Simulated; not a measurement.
Results of PBE0 (plane waves, PAW) for litharge SnO.

Settings: plane-wave cutoff 500 eV, 8×8×6 k mesh (along the axes of the cell as run), Fermi–Dirac smearing 0.05 eV, scalar-relativistic PAW data made under PBE.

Cell (relaxed with r²SCAN):

```
SnO
1.0
    3.80778     0.00000     0.00000
    0.00000     3.80778     0.00000
    0.00000     0.00000     4.93555
Sn O
2 2
Direct
  0.00000   0.50000   0.23243
  0.50000   0.00000   0.76757
  0.50000   0.50000   0.00000
  0.00000   0.00000   0.00000
```

Task: Predict the band gap.

Result: 
band gap: 1.24 eV (on the SCF k mesh)

Measured, for comparison: band gap 0.7 eV (temperature not stated, no zero-point or thermal correction; as tabulated in Waroquiers et al. (2013), arXiv:1302.6756).

Note: the cell comes from a level without a dispersion term, which matters for the spacing of layers, chains or molecules; cell and atoms aren't relaxed at this level (largest force component 0.14 eV/Å, pressure -0.5 GPa).

Spin–orbit coupling is not included.

Computed values are for the static lattice.
